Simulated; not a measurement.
**Question.** C (diamond, space group No. 227) is relaxed with plane-wave PAW r²SCAN. What lattice parameters of the conventional cell result?

**Answer.** a = 3.560 Å.

**Question.** Is it a metal or does it have a gap at this level?

**Answer.** A gap of 4.36 eV, indirect.

Measured, for comparison: gap (eV) 5.48 [0 K or low temperature; as given in arXiv:1206.3780] against 4.36; a (Å) 3.553 [static lattice; 0 K; as given in Daniel Mejia-Rodriguez, S. B. Trickey, Physical review. B. (2018), arXiv:1807.09216] against 3.560. The calculation is for a static lattice.

Space group Fd-3m (diamond). The cell was relaxed with r²SCAN under the symmetry of its start.

Potentials: the later of the program's two PAW sets.
